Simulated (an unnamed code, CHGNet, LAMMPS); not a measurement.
## Ladder of methods for the longitudinal phonon frequency at L of fcc Al

Reference value: 323 cm⁻¹ (measured, temperature not stated, no zero-point or thermal correction; as tabulated in Savrasov and Savrasov (1996), arXiv:cond-mat/9604124).

Put these levels in order of the longitudinal phonon frequency at L that they give for fcc Al, smallest first: CHGNet 0.3.0, EAM Al_jnp.eam (LAMMPS), r²SCAN (unnamed code).

CHGNet 0.3.0 (96 cm⁻¹), EAM Al_jnp.eam (324 cm⁻¹), r²SCAN (348 cm⁻¹)

Unless a cell is named, each level is at its own relaxed cell (EAM Al_jnp.eam 15.85, CHGNet 0.3.0 16.53, r²SCAN 15.90 Å³/atom).

Differences against the reference: EAM Al_jnp.eam +0.3 %, CHGNet 0.3.0 -70 %, r²SCAN +7.7 %.

The measured value isn't corrected to a static lattice, so vibrations enter the comparison.  Each level is taken at its own relaxed cell. The unnamed code's density-functional and Hartree–Fock values are scalar-relativistic unless marked +SOC, with PAW data made under PBE.

EAM Al_jnp.eam is a classical potential from effective-medium theory (Jacobsen, Nørskov and Puska, 1987). Its close agreement for this one mode doesn't show that it is as close for other properties. CHGNet 0.3.0 is a machine-learned potential trained on DFT data, yet it makes this mode far too soft. It also gives imaginary transverse frequencies at X, so fcc Al is dynamically unstable at this level, unlike the real metal.

Differences are worked out from the printed values.
